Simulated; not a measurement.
Input file for the unnamed code:

Unnamed-code input:
```yaml
crystal:
  lattice:
    - [0.0, 2.1542602066, 2.1542602066]
    - [2.1542602066, 0.0, 2.1542602066]
    - [2.1542602066, 2.1542602066, 0.0]
  atoms:
    - { symbol: Fe, position: [0.0, 0.0, 0.0], spin: 3.59 }
    - { symbol: O, position: [0.5, 0.5, 0.5], spin: 0.42 }
kpoints:
  mp_grid: { grid: [16, 16, 16] }
  band_path:
    path:
      - [[0.0, 0.0, 0.0], [0.5, 0.0, 0.5], [0.625, 0.25, 0.625]]  # Γ-X-U
      - [[0.375, 0.375, 0.75], [0.0, 0.0, 0.0], [0.5, 0.5, 0.5], [0.5, 0.25, 0.75], [0.5, 0.0, 0.5]]  # K-Γ-L-W-X
    npoints: 18
basis: { xc_grid: 2 }
hamiltonian:
  xc: pbe
  pseudopotentials: { kind: paw }
magnetization: { spin_polarized: true }
scf:
  n_extra_bands: 11
  convergence: { dr2_threshold: 0.0000000001 }
  occupations: { method: gaussian, width: 0.05 }
checkpoint: { write: metal.run }
output:
  forces: true
  stress: true
  eigenvalues: true
  cutoff_correction: 700 eV
  dos:
    e_range: [-15.0, 12.0]
    de: 0.05
    nscf_kmesh: { grid: [25, 25, 25] }
    projected: { site_lists: { cell: [Fe, O] } }
```

Output (shortened):

```
Pseudopotentials: kind: paw
Pseudopotential: Fe, paw, valence charge 16
Pseudopotential: O, paw, valence charge 6
Functional definition: PBE
Crystal: 2 atoms, lattice volume = 19.995 Å³
Basis set: ecut = 420 eV, 387 PW (Γ), exchange–correlation on 48×48×48 points (8 copies of the dense FFT grid, shifted against one another)
Bands: 22, of which v1, the nominal top of the filled ones, is band 11 counted from 1 (10 counted from 0)
Symmetry: 48 space group operations
Space group: Fm-3m (ITA 225), of the structure as read, at distance tolerance 2.7e-5 Å
k-points: 145 of 4096
Initial density: superposition of atomic densities (chi_scale 0.1, normalization cell, long waves kept (reshape's long-wave potential 0.00 eV rms))
Starting moments: Σ|m| = 4.01 μB on 2 of 2 sites
Initial wavefunctions: pseudopotential atomic-orbital guess
Eigensolver: davidson
Functional: x = pbe(κ = 0.804, μ = 0.2195149727645171), c = pbe(β = 0.06672455060314922)
SCF iter   1: F=—  HF=-5046.404221 eV  |F-HF|=—  |Δ(HF+E_count)|=         —  Δρ=1.02e-1 (↑1.02e-1 ↓8.47e-2)  dr2=5.76e0  dr2_m=6.74e-2  M=3.552 μB ∫|m|=3.553 μB  β_m=0.30  ethr=3.10e-3  ⟨swp⟩=4.6  Hψ=24917  notcnv=0  defer=209
Mixer restart at iter 1: flushing history
all-band conjugate gradients solve this SCF's bands
preconditioner: auto → none
SCF iter   2: F=—  HF=-5046.010023 eV  |F-HF|=—  |Δ(HF+E_count)|=   3.94e-1  Δρ=5.46e-2 (↑5.46e-2 ↓3.31e-2)  dr2=1.04e0  dr2_m=1.30e-1  M=3.842 μB ∫|m|=3.844 μB  β_m=0.39  ethr=3.10e-3  ⟨swp⟩=3.1  Hψ=13785  notcnv=0  defer=1190
SCF iter   3: F=—  HF=-5046.416576 eV  |F-HF|=—  |Δ(HF+E_count)|=   4.07e-1  Δρ=2.95e-2 (↑2.57e-2 ↓2.95e-2)  dr2=6.94e-2  dr2_m=1.06e-1  M=4.007 μB ∫|m|=4.012 μB  β_m=0.65  ethr=3.10e-3  ⟨swp⟩=2.0  Hψ=10526  notcnv=0  defer=1217
SCF iter   4: F=—  HF=-5047.069091 eV  |F-HF|=—  |Δ(HF+E_count)|=   6.53e-1  Δρ=2.14e-2 (↑6.52e-3 ↓2.14e-2)  dr2=7.30e-2  dr2_m=1.43e-2  M=4.005 μB ∫|m|=4.013 μB  β_m=0.63  ethr=3.15e-4  ⟨swp⟩=2.3  Hψ=12998  notcnv=0  defer=1236
SCF iter   5: F=—  HF=-5047.100982 eV  |F-HF|=—  |Δ(HF+E_count)|=   3.19e-2  Δρ=7.57e-3 (↑6.37e-3 ↓7.57e-3)  dr2=9.72e-3  dr2_m=7.11e-3  M=4.000 μB ∫|m|=4.011 μB  β_m=0.82  ethr=3.15e-4  ⟨swp⟩=2.3  Hψ=9699  notcnv=0  defer=1236
SCF iter   6: F=—  HF=-5047.114497 eV  |F-HF|=—  |Δ(HF+E_count)|=   1.35e-2  Δρ=5.30e-3 (↑2.35e-3 ↓5.30e-3)  dr2=9.20e-3  dr2_m=6.28e-4  M=4.000 μB ∫|m|=4.013 μB  β_m=0.79  ethr=4.42e-5  ⟨swp⟩=2.0  Hψ=12464  notcnv=0  defer=1237
SCF iter   7: F=—  HF=-5047.117695 eV  |F-HF|=—  |Δ(HF+E_count)|=   3.20e-3  Δρ=1.78e-3 (↑7.64e-4 ↓1.78e-3)  dr2=9.85e-4  dr2_m=7.94e-5  M=4.000 μB ∫|m|=4.013 μB  β_m=0.90  ethr=4.18e-5  ⟨swp⟩=2.1  Hψ=8995  notcnv=0  defer=1237
SCF iter   8: F=—  HF=-5047.118084 eV  |F-HF|=—  |Δ(HF+E_count)|=   3.89e-4  Δρ=3.29e-4 (↑1.60e-4 ↓3.29e-4)  dr2=3.75e-5  dr2_m=1.96e-6  M=4.000 μB ∫|m|=4.013 μB  β_m=0.93  ethr=4.48e-6  ⟨swp⟩=2.1  Hψ=7828  notcnv=0  defer=1237
SCF iter  13: F=-5047.118105 eV  HF=-5047.118105 eV  |F-HF|=2.73e-12  |Δ(HF+E_count)|=  9.09e-13  Δρ=4.29e-8 (↑2.39e-8 ↓4.29e-8)  dr2=8.44e-13  dr2_m=2.86e-14  M=4.000 μB ∫|m|=4.013 μB  ethr=1.00e-12  ⟨swp⟩=6.9  Hψ=26709  notcnv=0
SCF 1 converged in 13 iterations: F = -5047.118105 eV  dr2 = 8.44e-13
NSCF: frozen V_eff on 110 k-points
NSCF: frozen V_eff on 455 k-points
SCF converged after 13 iterations
Magnetization: 4.0002 μB (13.0001 up, 8.9999 down)
Absolute magnetization: 4.0125 μB (∫|ρ↑−ρ↓|, with the PAW one-centre terms)
Spin contamination: 0.0110 ħ² per cell (⟨S²⟩ above its minimum at these occupations)
Per-site moments (μB) at R_I (Å): [(3.4490033209234907, 0.8886323352225001), (0.32120157555385687, 0.8886323352225001)]
Free energy (F): -5047.118105 eV
Harris-Foulkes:  -5047.118105 eV  (|F-HF|=2.73e-12)
Internal energy: -5047.116210 eV  (E = F + TS)
E sigma→0 (E₀):  -5047.117158 eV
Entropy (-TS):   -0.001896 eV (-0.948 meV/atom)
Estimated correction to a cutoff of 700 eV: -0.011573 eV
Fermi energy:    14.660499 eV
--- Per-component energies (eV) ---
  E_band       = -266.202067
  E_kinetic    = 515.220689
  E_local      = -2596.844651  (includes V_loc(G=0)·N_el)
  E_nonlocal   = 279.423433
  E_hartree    = 1059.292300
  E_xc         = -187.952343
  E_vxc        = -241.029041  (∫ρ·V_xc dr)
  E_paw        = -1529.434481  (= ΣΔE_a)
  E_vpaw       = -341.560478  (= ΣTr[D̂ρ^β])
  E_aug_tail   = 0.003389  (compensation charges beyond the density's cutoff)
  E_ewald      = -2586.824546
  E_smearing   = -0.001896  (= −TS)
  E_closure    =  0.000000  (closes the sum)
  Σ components = -5047.118105   (vs F -5047.118105, Δ=0.00e0)
  [band-id]    e_kinetic+e_local+e_nonlocal+2·e_hartree+e_vxc+e_vpaw+e_augmentation_tail = -266.202059   (vs E_band -266.202067, Δ=8.30e-6)
--- Forces (eV/Å), atoms counted from 1 ---
  atom   1  Fe     0.00000000     0.00000000     0.00000000
  atom   2  O      0.00000000     0.00000000     0.00000000
  max |Σ_I F_I| component: 0.0 eV/Å
--- Stress (GPa, compression-positive) ---
       -0.000430       0.000000       0.000000
        0.000000      -0.000430       0.000000
        0.000000       0.000000      -0.000430
  P = ⅓ Tr σ = -0.0004 GPa (-0.004 kbar)
  The stress holds the Pulay correction. Without it, at fixed plane waves, as pw.x and ABINIT print it: P = -0.6433 GPa
  The stress includes an estimate of the error left by incomplete SCF convergence (largest component 0.0000 GPa).
--- Band table (eV; the first three rows and the last of 290) ---
  k-point 0 ↑: bands = ["-75.2467", "-41.2786", "-41.2786", "-41.2786", "-6.1588", "10.7678", "10.7678", "10.7678", "10.7780", "10.7780", "10.7780", "10.9771", "10.9771", "14.6620", "29.8663", "31.6081", "31.6081", "31.6081", "35.2410", "35.2410", "35.2410", "38.2821"]
  k-point 1 ↑: bands = ["-75.2465", "-41.2807", "-41.2789", "-41.2789", "-6.1193", "10.2141", "10.2559", "10.2559", "10.8282", "10.8282", "11.0636", "11.4851", "11.4851", "14.9571", "29.1344", "31.4958", "31.4958", "31.9705", "34.8244", "34.8244", "35.7146", "38.9842"]
  k-point 2 ↑: bands = ["-75.2459", "-41.2865", "-41.2797", "-41.2797", "-6.0049", "9.4225", "9.7041", "9.7041", "10.9098", "10.9098", "11.2287", "12.0895", "12.0895", "15.6634", "27.8058", "31.0567", "31.0567", "32.3794", "34.3408", "34.3408", "36.9506", "40.3885"]
  k-point 144 ↓: bands = ["-71.0749", "-37.2476", "-37.2476", "-37.2304", "-4.3178", "8.4785", "8.4785", "9.0487", "14.6082", "14.6082", "15.4156", "15.7460", "16.4980", "23.3738", "24.3898", "24.3898", "27.3409", "35.1347", "35.1347", "43.2920", "43.8574", "44.2734"]
  band table: 22 of 22 bands, residual norms ≤ 1.0e-3 eV
```

Cost: around 21 core-seconds (rough) on shared cores.

The PBE relaxation kept the symmetry of its start. The final state is ferromagnetic, chosen from 3 collinear starts compared on coarse meshes (ties went to the first, and starts can fall back to one state), not a proven ground state. Textbook magnetic order: antiferromagnetic. No Hubbard U is applied. The measured gap is 2.40 eV (temperature not stated; as given in arXiv:1302.0733), which this level misses.

Potentials: the later of the program's two PAW sets.

The unnamed code is a plane-wave DFT program.
